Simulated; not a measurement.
Results of RPBE (plane waves, PAW) for rock-salt CaTe.

Numerical settings: plane-wave cutoff 520 eV, 10×10×10 k mesh, Fermi–Dirac smearing 0.01 eV, scalar-relativistic PAW data made under PBE.

Energies at three volumes about the minimum:

| V (Å³/atom) | E − E_lowest (meV/atom) |
|---|---|
| 33.410 | 1.43 |
| 34.092 | 0.00 |
| 34.774 | 1.43 |

Problem. Fit a parabola by hand: where is the minimum, what lattice constant follows, and what is the bulk modulus?

Solution. Slopes: (0.00 − 1.43)/(34.092 − 33.410) = -2.097 and (1.43 − 0.00)/(34.774 − 34.092) = 2.097 meV/Å³. Curvature E″ = 2 × (2.097 − (-2.097))/(34.774 − 33.410) = 6.150 meV/Å⁶. From the middle of the first interval, the slope vanishes at V0 = 33.7510 − (-2.097)/6.150 = 34.092 Å³/atom. B = V0 E″ = 34.092 × 6.150 meV/Å³ × 0.1602 GPa per meV/Å³ = 33.6 GPa. With 8 atoms in the cube, a = (8 × 34.092)^(1/3) = 6.485 Å. The full Birch–Murnaghan fit to all volumes gives V0 = 34.081 Å³/atom and B0 = 33.6 GPa.

Measured, for comparison: bulk modulus 41.8 GPa (temperature not stated, no zero-point or thermal correction; as tabulated in Roshan et al. (2021), arXiv:2110.13857); lattice constant a 6.348 Å (room temperature, no zero-point or thermal correction; as tabulated in Lucero et al. (2012), arXiv:1111.4515). Computed (rounded) less measured: bulk modulus -20 %.
